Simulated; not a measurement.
# AlH₄ (doublet): B3LYP, r2SCANh, wB97M-V over a scan of the distance Al1–H4 along a hydrogen transfer, cc-pVDZ, part 2 of 3

Gaussian basis; cc-pVDZ, all electrons in the functionals. The steps go on from the part before.

### Step 12. r2SCANh, 1.586 Å

in.yaml

```yaml
crystal:
  periodic: [false, false, false]
  atoms:
    - {symbol: Al, position_ang: [-0.097403, 0.000000, 0.000000]}
    - {symbol: H, position_ang: [-0.890327, 1.373384, 0.000000]}
    - {symbol: H, position_ang: [-0.890327, -1.373384, 0.000000]}
    - {symbol: H, position_ang: [1.488444, 0.000000, 0.000000]}
    - {symbol: H, position_ang: [2.899597, 0.000000, 0.000000]}
basis:
  gaussian: {orbitals: cc-pVDZ}
magnetization: {spin_polarized: true, initial_magnetization: 1}
hamiltonian: {xc: {name: r2SCANh}}
```

The run is started by

```console
dft run in.yaml --threads 1 --pin off --events-out ev --progress --plain --max-ram 2816MiB --backend cpu
```

Log, shortened:

```text
Functional definition: r2SCANh
  name "r2SCANh"
  cite "Bursch, Neugebauer, Ehlert & Grimme, J. Chem. Phys. 156, 134105 (2022) doi:10.1063/5.0086040"
  cite "Furness, Kaplan, Ning, Perdew & Sun, J. Phys. Chem. Lett. 11, 8208 (2020) doi:10.1021/acs.jpclett.0c02405"
  cite "Furness, Kaplan, Ning, Perdew & Sun, J. Phys. Chem. Lett. 11, 9248 (2020) doi:10.1021/acs.jpclett.0c03077"
  parent r2scan
[...]
354 factors; integrals over basis functions are off by at most 2.3e-3 eV
[...]
mean field -6657.40288771 eV, -244.6550435736 hartree, gradient 8.2e-6 eV, S^2 0.755740; 0 other end points of the search recorded, 0 dependent functions left out
reference -6657.40290148 eV, -244.6550440796 hartree; 9, 8 occupied and 29, 30 virtual orbitals, 354 factors
Total energy: -6657.40290148 eV, -244.6550440796 hartree
```

Run time: 1.5 s. Hardware: 1 thread of AMD EPYC 7R13, shared host.

From the report: ⟨S²⟩ of the determinant 0.756 (pure doublet: 0.75).

### Step 13. r2SCANh, 1.681 Å

in.yaml

```yaml
crystal:
  periodic: [false, false, false]
  atoms:
    - {symbol: Al, position_ang: [-0.100496, 0.000000, 0.000000]}
    - {symbol: H, position_ang: [-0.893420, 1.373384, 0.000000]}
    - {symbol: H, position_ang: [-0.893419, -1.373384, 0.000000]}
    - {symbol: H, position_ang: [1.580504, 0.000000, 0.000000]}
    - {symbol: H, position_ang: [2.896504, 0.000000, 0.000000]}
basis:
  gaussian: {orbitals: cc-pVDZ}
magnetization: {spin_polarized: true, initial_magnetization: 1}
hamiltonian: {xc: {name: r2SCANh}}
```

The command is unchanged.

Log, shortened:

```text
Functional definition: r2SCANh
  name "r2SCANh"
  cite "Bursch, Neugebauer, Ehlert & Grimme, J. Chem. Phys. 156, 134105 (2022) doi:10.1063/5.0086040"
  cite "Furness, Kaplan, Ning, Perdew & Sun, J. Phys. Chem. Lett. 11, 8208 (2020) doi:10.1021/acs.jpclett.0c02405"
  cite "Furness, Kaplan, Ning, Perdew & Sun, J. Phys. Chem. Lett. 11, 9248 (2020) doi:10.1021/acs.jpclett.0c03077"
  parent r2scan
[...]
354 factors; integrals over basis functions are off by at most 1.5e-3 eV
[...]
mean field -6657.45071758 eV, -244.6568012889 hartree, gradient 8.5e-6 eV, S^2 0.759012; 0 other end points of the search recorded, 0 dependent functions left out
reference -6657.45073137 eV, -244.6568017956 hartree; 9, 8 occupied and 29, 30 virtual orbitals, 354 factors
Total energy: -6657.45073137 eV, -244.6568017956 hartree
```

It took 1.2 s on 1 thread of AMD EPYC 7R13, shared host.

From the report: ⟨S²⟩ of the determinant 0.759 (pure doublet: 0.75).

From 1.586 Å: -1.1 kcal/mol.

### Step 14. r2SCANh, 1.776 Å

in.yaml

```yaml
crystal:
  periodic: [false, false, false]
  atoms:
    - {symbol: Al, position_ang: [-0.103583, 0.000000, 0.000000]}
    - {symbol: H, position_ang: [-0.896507, 1.373384, 0.000000]}
    - {symbol: H, position_ang: [-0.896507, -1.373384, 0.000000]}
    - {symbol: H, position_ang: [1.672417, 0.000000, 0.000000]}
    - {symbol: H, position_ang: [2.893417, 0.000000, 0.000000]}
basis:
  gaussian: {orbitals: cc-pVDZ}
magnetization: {spin_polarized: true, initial_magnetization: 1}
hamiltonian: {xc: {name: r2SCANh}}
```

The command is unchanged.

Log, shortened:

```text
Functional definition: r2SCANh
  name "r2SCANh"
  cite "Bursch, Neugebauer, Ehlert & Grimme, J. Chem. Phys. 156, 134105 (2022) doi:10.1063/5.0086040"
  cite "Furness, Kaplan, Ning, Perdew & Sun, J. Phys. Chem. Lett. 11, 8208 (2020) doi:10.1021/acs.jpclett.0c02405"
  cite "Furness, Kaplan, Ning, Perdew & Sun, J. Phys. Chem. Lett. 11, 9248 (2020) doi:10.1021/acs.jpclett.0c03077"
  parent r2scan
[...]
354 factors; integrals over basis functions are off by at most 1.0e-3 eV
[...]
mean field -6657.48069624 eV, -244.6579029844 hartree, gradient 7.3e-5 eV, S^2 0.763016; 0 other end points of the search recorded, 0 dependent functions left out
reference -6657.48071011 eV, -244.6579034939 hartree; 9, 8 occupied and 29, 30 virtual orbitals, 354 factors
Total energy: -6657.48071011 eV, -244.6579034939 hartree
```

Wall time 1.2 s (1 thread of AMD EPYC 7R13, shared host).

From the report: ⟨S²⟩ of the determinant 0.763 (pure doublet: 0.75).

From 1.586 Å: -1.8 kcal/mol.

### Step 15. r2SCANh, 1.871 Å

in.yaml

```yaml
crystal:
  periodic: [false, false, false]
  atoms:
    - {symbol: Al, position_ang: [-0.106671, 0.000000, 0.000000]}
    - {symbol: H, position_ang: [-0.899595, 1.373384, 0.000000]}
    - {symbol: H, position_ang: [-0.899594, -1.373384, 0.000000]}
    - {symbol: H, position_ang: [1.764329, 0.000000, 0.000000]}
    - {symbol: H, position_ang: [2.890329, 0.000000, 0.000000]}
basis:
  gaussian: {orbitals: cc-pVDZ}
magnetization: {spin_polarized: true, initial_magnetization: 1}
hamiltonian: {xc: {name: r2SCANh}}
```

The command is unchanged.

Log, shortened:

```text
Functional definition: r2SCANh
  name "r2SCANh"
  cite "Bursch, Neugebauer, Ehlert & Grimme, J. Chem. Phys. 156, 134105 (2022) doi:10.1063/5.0086040"
  cite "Furness, Kaplan, Ning, Perdew & Sun, J. Phys. Chem. Lett. 11, 8208 (2020) doi:10.1021/acs.jpclett.0c02405"
  cite "Furness, Kaplan, Ning, Perdew & Sun, J. Phys. Chem. Lett. 11, 9248 (2020) doi:10.1021/acs.jpclett.0c03077"
  parent r2scan
[...]
353 factors; integrals over basis functions are off by at most 1.4e-3 eV
[...]
mean field -6657.54681588 eV, -244.6603328364 hartree, gradient 8.3e-5 eV, S^2 0.765426; 0 other end points of the search recorded, 0 dependent functions left out
reference -6657.54682988 eV, -244.6603333508 hartree; 9, 8 occupied and 29, 30 virtual orbitals, 353 factors
Total energy: -6657.54682988 eV, -244.6603333508 hartree
```

Run time: 1.1 s. Hardware: 1 thread of AMD EPYC 7R13, shared host.

From the report: ⟨S²⟩ of the determinant 0.765 (pure doublet: 0.75).

From 1.586 Å: -3.3 kcal/mol.

### Step 16. r2SCANh, 1.967 Å

in.yaml

```yaml
crystal:
  periodic: [false, false, false]
  atoms:
    - {symbol: Al, position_ang: [-0.109791, 0.000000, 0.000000]}
    - {symbol: H, position_ang: [-0.902715, 1.373384, 0.000000]}
    - {symbol: H, position_ang: [-0.902714, -1.373384, 0.000000]}
    - {symbol: H, position_ang: [1.857209, 0.000000, 0.000000]}
    - {symbol: H, position_ang: [2.887209, 0.000000, 0.000000]}
basis:
  gaussian: {orbitals: cc-pVDZ}
magnetization: {spin_polarized: true, initial_magnetization: 1}
hamiltonian: {xc: {name: r2SCANh}}
```

Launched as before.

Log, shortened:

```text
Functional definition: r2SCANh
  name "r2SCANh"
  cite "Bursch, Neugebauer, Ehlert & Grimme, J. Chem. Phys. 156, 134105 (2022) doi:10.1063/5.0086040"
  cite "Furness, Kaplan, Ning, Perdew & Sun, J. Phys. Chem. Lett. 11, 8208 (2020) doi:10.1021/acs.jpclett.0c02405"
  cite "Furness, Kaplan, Ning, Perdew & Sun, J. Phys. Chem. Lett. 11, 9248 (2020) doi:10.1021/acs.jpclett.0c03077"
  parent r2scan
[...]
352 factors; integrals over basis functions are off by at most 1.2e-3 eV
[...]
mean field -6657.67978222 eV, -244.6652192590 hartree, gradient 7.1e-5 eV, S^2 0.763893; 1 other end points of the search recorded, 0 dependent functions left out
reference -6657.67979633 eV, -244.6652197777 hartree; 9, 8 occupied and 29, 30 virtual orbitals, 352 factors
Total energy: -6657.67979633 eV, -244.6652197777 hartree
```

It took 1.2 s on 1 thread of AMD EPYC 7R13, shared host.

From the report: ⟨S²⟩ of the determinant 0.764 (pure doublet: 0.75).

From 1.586 Å: -6.4 kcal/mol.

### Step 17. r2SCANh, 2.062 Å

in.yaml

```yaml
crystal:
  periodic: [false, false, false]
  atoms:
    - {symbol: Al, position_ang: [-0.112878, 0.000000, 0.000000]}
    - {symbol: H, position_ang: [-0.905802, 1.373384, 0.000000]}
    - {symbol: H, position_ang: [-0.905802, -1.373384, 0.000000]}
    - {symbol: H, position_ang: [1.949122, 0.000000, 0.000000]}
    - {symbol: H, position_ang: [2.884122, 0.000000, 0.000000]}
basis:
  gaussian: {orbitals: cc-pVDZ}
magnetization: {spin_polarized: true, initial_magnetization: 1}
hamiltonian: {xc: {name: r2SCANh}}
```

Launched as before.

Log, shortened:

```text
Functional definition: r2SCANh
  name "r2SCANh"
  cite "Bursch, Neugebauer, Ehlert & Grimme, J. Chem. Phys. 156, 134105 (2022) doi:10.1063/5.0086040"
  cite "Furness, Kaplan, Ning, Perdew & Sun, J. Phys. Chem. Lett. 11, 8208 (2020) doi:10.1021/acs.jpclett.0c02405"
  cite "Furness, Kaplan, Ning, Perdew & Sun, J. Phys. Chem. Lett. 11, 9248 (2020) doi:10.1021/acs.jpclett.0c03077"
  parent r2scan
[...]
352 factors; integrals over basis functions are off by at most 1.2e-3 eV
[...]
mean field -6657.86136198 eV, -244.6718921922 hartree, gradient 5.6e-5 eV, S^2 0.759891; 1 other end points of the search recorded, 0 dependent functions left out
reference -6657.86137612 eV, -244.6718927118 hartree; 9, 8 occupied and 29, 30 virtual orbitals, 352 factors
Total energy: -6657.86137612 eV, -244.6718927118 hartree
```

Run time: 1.2 s. Hardware: 1 thread of AMD EPYC 7R13, shared host.

From the report: ⟨S²⟩ of the determinant 0.760 (pure doublet: 0.75).

From 1.586 Å: -10.6 kcal/mol.

### Step 18. r2SCANh, 2.157 Å

in.yaml

```yaml
crystal:
  periodic: [false, false, false]
  atoms:
    - {symbol: Al, position_ang: [-0.115966, 0.000000, 0.000000]}
    - {symbol: H, position_ang: [-0.908890, 1.373384, 0.000000]}
    - {symbol: H, position_ang: [-0.908889, -1.373384, 0.000000]}
    - {symbol: H, position_ang: [2.041034, 0.000000, 0.000000]}
    - {symbol: H, position_ang: [2.881034, 0.000000, 0.000000]}
basis:
  gaussian: {orbitals: cc-pVDZ}
magnetization: {spin_polarized: true, initial_magnetization: 1}
hamiltonian: {xc: {name: r2SCANh}}
```

The command is unchanged.

Log, shortened:

```text
Functional definition: r2SCANh
  name "r2SCANh"
  cite "Bursch, Neugebauer, Ehlert & Grimme, J. Chem. Phys. 156, 134105 (2022) doi:10.1063/5.0086040"
  cite "Furness, Kaplan, Ning, Perdew & Sun, J. Phys. Chem. Lett. 11, 8208 (2020) doi:10.1021/acs.jpclett.0c02405"
  cite "Furness, Kaplan, Ning, Perdew & Sun, J. Phys. Chem. Lett. 11, 9248 (2020) doi:10.1021/acs.jpclett.0c03077"
  parent r2scan
[...]
352 factors; integrals over basis functions are off by at most 1.1e-3 eV
[...]
mean field -6658.02718456 eV, -244.6779860596 hartree, gradient 3.5e-5 eV, S^2 0.756348; 1 other end points of the search recorded, 0 dependent functions left out
reference -6658.02719864 eV, -244.6779865770 hartree; 9, 8 occupied and 29, 30 virtual orbitals, 352 factors
Total energy: -6658.02719864 eV, -244.6779865770 hartree
```

Wall time 1.2 s (1 thread of AMD EPYC 7R13, shared host).

From the report: ⟨S²⟩ of the determinant 0.756 (pure doublet: 0.75).

From 1.586 Å: -14.4 kcal/mol.

### Step 19. r2SCANh, 2.252 Å

in.yaml

```yaml
crystal:
  periodic: [false, false, false]
  atoms:
    - {symbol: Al, position_ang: [-0.119053, 0.000000, 0.000000]}
    - {symbol: H, position_ang: [-0.911977, 1.373384, 0.000000]}
    - {symbol: H, position_ang: [-0.911977, -1.373384, 0.000000]}
    - {symbol: H, position_ang: [2.132947, 0.000000, 0.000000]}
    - {symbol: H, position_ang: [2.877947, 0.000000, 0.000000]}
basis:
  gaussian: {orbitals: cc-pVDZ}
magnetization: {spin_polarized: true, initial_magnetization: 1}
hamiltonian: {xc: {name: r2SCANh}}
```

The command is unchanged.

Log, shortened:

```text
Functional definition: r2SCANh
  name "r2SCANh"
  cite "Bursch, Neugebauer, Ehlert & Grimme, J. Chem. Phys. 156, 134105 (2022) doi:10.1063/5.0086040"
  cite "Furness, Kaplan, Ning, Perdew & Sun, J. Phys. Chem. Lett. 11, 8208 (2020) doi:10.1021/acs.jpclett.0c02405"
  cite "Furness, Kaplan, Ning, Perdew & Sun, J. Phys. Chem. Lett. 11, 9248 (2020) doi:10.1021/acs.jpclett.0c03077"
  parent r2scan
[...]
350 factors; integrals over basis functions are off by at most 1.3e-3 eV
[...]
mean field -6658.06106738 eV, -244.6792312304 hartree, gradient 8.1e-5 eV, S^2 0.754261; 1 other end points of the search recorded, 0 dependent functions left out
reference -6658.06108143 eV, -244.6792317468 hartree; 9, 8 occupied and 29, 30 virtual orbitals, 350 factors
Total energy: -6658.06108143 eV, -244.6792317468 hartree
```

Wall time 1.2 s (1 thread of AMD EPYC 7R13, shared host).

From the report: ⟨S²⟩ of the determinant 0.754 (pure doublet: 0.75).

From 1.586 Å: -15.2 kcal/mol.

### Step 20. wB97M-V, 1.475 Å

in.yaml

```yaml
crystal:
  periodic: [false, false, false]
  atoms:
    - {symbol: Al, position_ang: [-0.093801, 0.000000, 0.000000]}
    - {symbol: H, position_ang: [-0.886724, 1.373384, 0.000000]}
    - {symbol: H, position_ang: [-0.886724, -1.373384, 0.000000]}
    - {symbol: H, position_ang: [1.381199, 0.000000, 0.000000]}
    - {symbol: H, position_ang: [2.903199, 0.000000, 0.000000]}
basis:
  gaussian: {orbitals: cc-pVDZ}
magnetization: {spin_polarized: true, initial_magnetization: 1}
hamiltonian: {xc: {name: wB97M-V}}
output: {orbitals: {seedname: orbitals}}
```

Launched as before.

Log, shortened:

```text
Functional definition: wB97M-V
  name "wB97M-V"
  cite "Mardirossian & Head-Gordon, J. Chem. Phys. 144, 214110 (2016) doi:10.1063/1.4952647"
  cite "Becke, J. Chem. Phys. 107, 8554 (1997) doi:10.1063/1.475007"
  cite "Vydrov & Van Voorhis, J. Chem. Phys. 133, 244103 (2010) doi:10.1063/1.3521275"
  # Of w^i u^j: cxij and so on, Table III.
[...]
  gx(w, u) = 1 - cx + cx01*u + cx10*w
[...]
353 factors; integrals over basis functions are off by at most 1.1e-3 eV
146 factors; integrals over basis functions are off by at most 1.8e-5 eV
[...]
mean field -6656.95986111 eV, -244.6387626464 hartree, gradient 2.2e-5 eV, S^2 0.751702; 0 other end points of the search recorded, 0 dependent functions left out
reference -6656.95990738 eV, -244.6387643467 hartree; 9, 8 occupied and 29, 30 virtual orbitals, 353 factors
Total energy: -6656.95990738 eV, -244.6387643467 hartree
```

It took 2.6 s on 1 thread of AMD EPYC 7R13, shared host.

From the report: ⟨S²⟩ of the determinant 0.752 (pure doublet: 0.75).

### Step 21. wB97M-V, 1.586 Å

in.yaml

```yaml
crystal:
  periodic: [false, false, false]
  atoms:
    - {symbol: Al, position_ang: [-0.097403, 0.000000, 0.000000]}
    - {symbol: H, position_ang: [-0.890327, 1.373384, 0.000000]}
    - {symbol: H, position_ang: [-0.890327, -1.373384, 0.000000]}
    - {symbol: H, position_ang: [1.488444, 0.000000, 0.000000]}
    - {symbol: H, position_ang: [2.899597, 0.000000, 0.000000]}
basis:
  gaussian: {orbitals: cc-pVDZ}
magnetization: {spin_polarized: true, initial_magnetization: 1}
hamiltonian: {xc: {name: wB97M-V}}
output: {orbitals: {seedname: orbitals}}
```

Launched as before.

Log, shortened:

```text
Functional definition: wB97M-V
  name "wB97M-V"
  cite "Mardirossian & Head-Gordon, J. Chem. Phys. 144, 214110 (2016) doi:10.1063/1.4952647"
  cite "Becke, J. Chem. Phys. 107, 8554 (1997) doi:10.1063/1.475007"
  cite "Vydrov & Van Voorhis, J. Chem. Phys. 133, 244103 (2010) doi:10.1063/1.3521275"
  # Of w^i u^j: cxij and so on, Table III.
[...]
  gx(w, u) = 1 - cx + cx01*u + cx10*w
[...]
354 factors; integrals over basis functions are off by at most 2.3e-3 eV
146 factors; integrals over basis functions are off by at most 1.8e-5 eV
[...]
mean field -6657.09245248 eV, -244.6436352894 hartree, gradient 3.5e-5 eV, S^2 0.752966; 0 other end points of the search recorded, 0 dependent functions left out
reference -6657.09249869 eV, -244.6436369876 hartree; 9, 8 occupied and 29, 30 virtual orbitals, 354 factors
Total energy: -6657.09249869 eV, -244.6436369876 hartree
```

Wall time 2.9 s (1 thread of AMD EPYC 7R13, shared host).

From the report: ⟨S²⟩ of the determinant 0.753 (pure doublet: 0.75).

### Step 22. wB97M-V, 1.681 Å

in.yaml

```yaml
crystal:
  periodic: [false, false, false]
  atoms:
    - {symbol: Al, position_ang: [-0.100496, 0.000000, 0.000000]}
    - {symbol: H, position_ang: [-0.893420, 1.373384, 0.000000]}
    - {symbol: H, position_ang: [-0.893419, -1.373384, 0.000000]}
    - {symbol: H, position_ang: [1.580504, 0.000000, 0.000000]}
    - {symbol: H, position_ang: [2.896504, 0.000000, 0.000000]}
basis:
  gaussian: {orbitals: cc-pVDZ}
magnetization: {spin_polarized: true, initial_magnetization: 1}
hamiltonian: {xc: {name: wB97M-V}}
output: {orbitals: {seedname: orbitals}}
```

The command is unchanged.

Log, shortened:

```text
Functional definition: wB97M-V
  name "wB97M-V"
  cite "Mardirossian & Head-Gordon, J. Chem. Phys. 144, 214110 (2016) doi:10.1063/1.4952647"
  cite "Becke, J. Chem. Phys. 107, 8554 (1997) doi:10.1063/1.475007"
  cite "Vydrov & Van Voorhis, J. Chem. Phys. 133, 244103 (2010) doi:10.1063/1.3521275"
  # Of w^i u^j: cxij and so on, Table III.
[...]
  gx(w, u) = 1 - cx + cx01*u + cx10*w
[...]
354 factors; integrals over basis functions are off by at most 1.5e-3 eV
146 factors; integrals over basis functions are off by at most 1.7e-5 eV
[...]
mean field -6657.12114542 eV, -244.6446897354 hartree, gradient 3.9e-5 eV, S^2 0.754721; 0 other end points of the search recorded, 0 dependent functions left out
reference -6657.12119156 eV, -244.6446914312 hartree; 9, 8 occupied and 29, 30 virtual orbitals, 354 factors
Total energy: -6657.12119156 eV, -244.6446914312 hartree
```

Run time: 3 s. Hardware: 1 thread of AMD EPYC 7R13, shared host.

From the report: ⟨S²⟩ of the determinant 0.755 (pure doublet: 0.75).

From 1.586 Å: -0.7 kcal/mol.

(Continued in part 3 of 3.)
